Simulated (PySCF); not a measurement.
# C2H5NO (N-methylformamide): M06-L/cc-pVDZ

Aim: the energy change on altering one bond length of C2H5NO (N-methylformamide) at M06-L/cc-pVDZ, from 2 runs. Input form: a Python script.

The results are computed with PySCF 2.14.0.

3 further runs of the same task are left out: 3 set aside as unsound or not needed.

## Step 1: The system as given

C2H5NO: 9 atoms, total charge 0, spin state singlet. SMILES: `CNC=O`. The coordinates come from a PBE0-D4/def2-TZVP relaxation. This is one conformer, not always the lowest.

Bond lengths: C1–N2 1.441 Å, N2–C3 1.351 Å, C3–O4 1.209 Å, C1–H5 1.093 Å, C1–H6 1.093 Å, C1–H7 1.089 Å, N2–H8 1.005 Å, C3–H9 1.106 Å. Some angles: C1–N2–C3 122.9°, N2–C3–O4 125.5°, C1–N2–H8 119.4°, C3–N2–H8 117.6°, N2–C1–H5 111.3°, N2–C1–H6 111.3°, N2–C1–H7 107.5°, N2–C3–H9 112.0°, O4–C3–H9 122.5°, H5–C1–H6 108.9°.

## Step 2: The energy at M06-L/cc-pVDZ

Input file geometry.xyz:

```xyz
9

C     -0.320000     0.595900    -0.882400
N     -0.338700    -0.404500     0.154300
C      0.657300    -0.546900     1.055200
O      1.660900     0.125800     1.103700
H     -0.361800     0.139400    -1.874400
H     -1.155500     1.292800    -0.777800
H      0.613100     1.148900    -0.787900
H     -1.123200    -1.028900     0.223800
H      0.456500    -1.368700     1.768300
```

Input file run.py:

```python
# CNC=O
from pyscf import gto, dft

system = gto.M(
    atom='geometry.xyz',
    spin=0,
    basis='cc-pvdz',
    verbose=4,
    charge=0,
    max_memory=1860,
)

calc0 = dft.RKS(system)
calc0.xc = 'm06-l'
calc0.grids.level = 5
calc0.conv_tol = 1e-10
calc0.kernel()
if not calc0.converged:
    calc0 = calc0.newton().run(calc0.mo_coeff, calc0.mo_occ)

energy = calc0.e_tot
print(f'total energy: {energy:.8f} hartree')
```

Started as:

```bash
OMP_NUM_THREADS=1 python run.py
```

The program printed:

```text
PySCF version 2.14.0

[INPUT] num. atoms = 9
[INPUT] num. electrons = 32
[INPUT] charge = 0
[INPUT] spin (= nelec alpha-beta = 2S) = 0
[INPUT] symmetry False subgroup None
[INPUT] Mole.unit = angstrom
[INPUT] Symbol           X                Y                Z      unit          X                Y                Z       unit  Magmom
[INPUT]  1 C     -0.320000000000   0.595900000000  -0.882400000000 AA   -0.604712359861   1.126087797628  -1.667494332316 Bohr   0.0
[INPUT]  2 N     -0.338700000000  -0.404500000000   0.154300000000 AA   -0.640050238390  -0.764394217387   0.291584741020 Bohr   0.0
[INPUT]  3 C      0.657300000000  -0.546900000000   1.055200000000 AA    1.242116981677  -1.033491217525   1.994039006641 Bohr   0.0
[INPUT]  4 O      1.660900000000   0.125800000000   1.103700000000 AA    3.138646120290   0.237727546470   2.085690723682 Bohr   0.0
[INPUT]  5 H     -0.361800000000   0.139400000000  -1.874400000000 AA   -0.683702911868   0.263427821764  -3.542102647885 Bohr   0.0
[INPUT]  6 H     -1.155500000000   1.292800000000  -0.777800000000 AA   -2.183578536935   2.443037933838  -1.469828979687 Bohr   0.0
[INPUT]  7 H      0.613100000000   1.148900000000  -0.787900000000 AA    1.158591086971   2.171106344513  -1.488915213545 Bohr   0.0
[INPUT]  8 H     -1.123200000000  -1.028900000000   0.223800000000 AA   -2.122540383111  -1.944339209565   0.422920706678 Bohr   0.0
[INPUT]  9 H      0.456500000000  -1.368700000000   1.768300000000 AA    0.862659975864  -2.586468146692   3.341602706068 Bohr   0.0

nuclear repulsion = 122.004319183092
number of shells = 35
number of NR pGTOs = 139
number of NR cGTOs = 81
basis = cc-pvdz
ecp = {}

******** <class 'pyscf.dft.rks.RKS'> ********
method = RKS
initial guess = minao
damping factor = 0
level_shift factor = 0
DIIS = <class 'pyscf.scf.diis.CDIIS'>
diis_start_cycle = 1
diis_space = 8
diis_damp = 0
SCF conv_tol = 1e-10
SCF conv_tol_grad = None
SCF max_cycles = 50
direct_scf = True
direct_scf_tol = 1e-13
XC library pyscf.dft.libxc version 7.0.0
    S. Lehtola, C. Steigemann, M. J.T. Oliveira, and M. A.L. Marques.,  SoftwareX 7, 1–5 (2018)
XC functionals = m06-l
    Y. Zhao and D. G. Truhlar.,  Theor. Chem. Acc. 120, 215 (2008)
radial grids:
    Treutler-Ahlrichs [JCP 102, 346 (1995); DOI:10.1063/1.469408] (M4) radial grids

becke partition: Becke, JCP 88, 2547 (1988); DOI:10.1063/1.454033
pruning grids: <function nwchem_prune>
grids dens level: 5
symmetrized grids: False
atomic radii adjust function: <function treutler_atomic_radii_adjust>
small_rho_cutoff = 0
Set gradient conv threshold to 1e-05
Initial guess from minao.
tot grids = 288752
init E= -209.572251197499
  HOMO = -0.306203934026997  LUMO = -0.064480283172633  gap/eV = 6.57764
cycle= 1 E= -209.04371638534  delta_E= 0.529  |g|= 0.833  |ddm|= 2.76
  HOMO = -0.0301240238355294  LUMO = 0.0469102317458701  gap/eV = 2.09621
cycle= 2 E= -207.779025547963  delta_E= 1.26  |g|= 2.43  |ddm|= 3.62
  HOMO = -0.203267245350833  LUMO = 0.0255580367401191  gap/eV = 6.22665
cycle= 3 E= -209.175613869085  delta_E= -1.4  |g|= 0.239  |ddm|= 3.22
  HOMO = -0.217954005448756  LUMO = 0.00243203962480676  gap/eV = 5.99701
cycle= 4 E= -209.181586903972  delta_E= -0.00597  |g|= 0.196  |ddm|= 0.361
  HOMO = -0.215166650395321  LUMO = 0.00738806418936822  gap/eV = 6.05602
cycle= 5 E= -209.1901241862  delta_E= -0.00854  |g|= 0.0332  |ddm|= 0.148
  HOMO = -0.212540625270636  LUMO = 0.0117978836611061  gap/eV = 6.10456
cycle= 6 E= -209.190358985541  delta_E= -0.000235  |g|= 0.0113  |ddm|= 0.0302
  HOMO = -0.213472289190718  LUMO = 0.0110139331383472  gap/eV = 6.10858
cycle= 7 E= -209.190390450164  delta_E= -3.15e-05  |g|= 0.00166  |ddm|= 0.0105
  HOMO = -0.213579281120392  LUMO = 0.0109882799652583  gap/eV = 6.11079
cycle= 8 E= -209.190391068625  delta_E= -6.18e-07  |g|= 0.000301  |ddm|= 0.00166
  HOMO = -0.213538429008322  LUMO = 0.0110288889363339  gap/eV = 6.11079
cycle= 9 E= -209.190391087414  delta_E= -1.88e-08  |g|= 0.000134  |ddm|= 0.000361
  HOMO = -0.213549001480205  LUMO = 0.0110145303539744  gap/eV = 6.11068
cycle= 10 E= -209.190391091581  delta_E= -4.17e-09  |g|= 3.17e-05  |ddm|= 0.000132
  HOMO = -0.213544105214786  LUMO = 0.011018556562564  gap/eV = 6.11066
cycle= 11 E= -209.190391091826  delta_E= -2.45e-10  |g|= 8.55e-06  |ddm|= 3.53e-05
  HOMO = -0.213544741630208  LUMO = 0.0110185434170074  gap/eV = 6.11068
cycle= 12 E= -209.190391091846  delta_E= -1.94e-11  |g|= 4.84e-07  |ddm|= 1.09e-05
  HOMO = -0.213544715771538  LUMO = 0.0110186069696403  gap/eV = 6.11068
Extra cycle  E= -209.190391091845  delta_E= 8.53e-13  |g|= 7.45e-07  |ddm|= 1.3e-06
converged SCF energy = -209.190391091845
total energy: -209.19039109 hartree
```

Wall time 39 s (1 thread of Arm Neoverse V1, shared host); peak memory 0.45 GiB.

## Step 3: The distorted shape

Input file start.xyz:

```xyz
9

C     -1.116768     0.709815    -1.603091
N     -1.135468    -0.290585    -0.566391
C      0.657300    -0.546900     1.055200
O      1.660900     0.125800     1.103700
H     -1.158568     0.253315    -2.595091
H     -1.952268     1.406715    -1.498491
H     -0.183668     1.262815    -1.508591
H     -1.919968    -0.914985    -0.496891
H      0.456500    -1.368700     1.768300
```

Input file input.py:

```python
from pyscf import gto, dft

mol = gto.M(
    atom='start.xyz',
    verbose=3,
    max_memory=1860,
    basis='cc-pvdz',
)

calc0 = dft.RKS(mol, xc='m06-l')
calc0.grids.level = 5
calc0.conv_tol = 1e-10
calc0.kernel()
if not calc0.converged:
    calc0 = calc0.newton().run(calc0.mo_coeff, calc0.mo_occ)

e_final = calc0.e_tot
print(f'total energy: {e_final:.8f} hartree')
```

Started as:

```bash
OMP_NUM_THREADS=1 python input.py
```

The program printed:

```text
converged SCF energy = -209.018146567031
total energy: -209.01814657 hartree
```

It took 41 s on 1 thread of Arm Neoverse V1, shared host; peak memory 0.45 GiB.

## Step 4: What came out

At M06-L/cc-pVDZ:

```
                                                         quantity          value
                                        first shape: total energy  -209.19039 Eh
                                       first shape: dipole moment         3.73 D
                                         first shape: HOMO energy       -5.81 eV
                                         first shape: LUMO energy        0.30 eV
                                       first shape: HOMO–LUMO gap        6.11 eV
                                    distorted shape: total energy  -209.01815 Eh
                                   distorted shape: dipole moment         1.88 D
                                     distorted shape: HOMO energy       -3.92 eV
                                     distorted shape: LUMO energy       -3.34 eV
                                   distorted shape: HOMO–LUMO gap        0.57 eV
energy change with the N2–C3 bond stretched from 1.351 to 2.431 Å       4.687 eV
```

What this shows: One bond (distorted shape) is far stretched, which a spin-restricted single reference describes badly; a broken-symmetry solution may lie lower. With the N2–C3 bond stretched from 1.351 to 2.431 Å the energy rises by 4.69 eV (108 kcal/mol). The first shape isn't relaxed at this level, so the change isn't measured from a minimum. A restricted reference can't describe the breaking bond well at this length. Mulliken charges (distorted shape) run from -0.43 on N2 to +0.15 on H9; they depend strongly on the basis.
